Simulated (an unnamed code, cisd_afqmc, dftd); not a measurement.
Species: C₂H₆S, charge 0, singlet. C2H6S (SMILES SCC).
B3LYP-D3(BJ)/def2-TZVP minimum from the unnamed code:
```xyz
9

C      1.5260     0.6696    -0.0051
C      0.0131     0.8318     0.0111
S     -0.7684    -0.8280    -0.0040
H     -2.0453    -0.4120     0.0134
H     -0.3062     1.3641     0.9064
H     -0.3226     1.3880    -0.8635
H      2.0088     1.6484     0.0036
H      1.8712     0.1133     0.8677
H      1.8548     0.1370    -0.8989
```

Wanted: enthalpy of formation at 298 K (by atomisation, with harmonic B3LYP-D3(BJ) thermal terms and the atoms' measured values of the G2/97 table; no spin-orbit terms), in kcal/mol. UHF or UKS for unpaired electrons; spin-orbit terms are left out. Cores are frozen in correlated methods. Rows without X2C or -DK are non-relativistic. AFQMC/CISD: phaseless, guided by CISD from CCSD amplitudes; bars are statistical, one sigma. Outlying blocks are dropped, and bars are widened where a walk drifts. Over all cases where full CI ran beside it in this data, AFQMC minus full CI had a median of +0.1 mEh and passed +0.4 mEh in a tenth of the cases. CBS(X,Y): correlation extrapolated as X^-3, Hartree-Fock from the larger set. A bracket is a step between two methods taken in the basis named. Functionals run without relativity, which enters their misses. '+ core + X2C': CCSD(T) terms for core correlation (cc-pwCVTZ, 1s frozen past Ne) and scalar relativity (cc-pVTZ-DK). Where a partner has so few electrons that a lower coupled-cluster level is exact, that level stands in.

Measured: -11.1 kcal/mol, -46.4 kJ/mol (G2/97 table in ASE (Curtiss et al.)); atomic spin-orbit terms, which the calculations lack, would raise the computed values.

| level | program | enthalpy of formation at 298 K (kcal/mol) | error against that value |
|---|---|---|---|
| HF/cc-pV(Q+d)Z | unnamed code | 182.9 | 194.0 |
| PBE-D4/def2-TZVPD | unnamed code + dftd4 | -21.5 | -10.4 |
| wB97M-V/def2-TZVPD | unnamed code | -12.7 | -1.6 |
| CCSD/cc-pV(Q+d)Z | unnamed code | 6.1 | 17.2 |
| CCSDT(Q)/cc-pV(D+d)Z | unnamed code | 42.5 | 53.6 |
| AFQMC/CISD/cc-pV(D+d)Z | cisd_afqmc | 42.2 ± 0.3 | 53.3 |
| CCSD(T)/CBS(cc-pV(T+d)Z,cc-pV(Q+d)Z) + [AFQMC/CISD - CCSD(T)]/cc-pV(D+d)Z + core + X2C | unnamed code + cisd_afqmc | -13.4 ± 0.3 | -2.3 |
| CCSD(T)/CBS(cc-pV(T+d)Z,cc-pV(Q+d)Z) + [CCSDT(Q) - CCSD(T)]/cc-pV(D+d)Z + core + X2C | unnamed code | -13.1 | -2.0 |
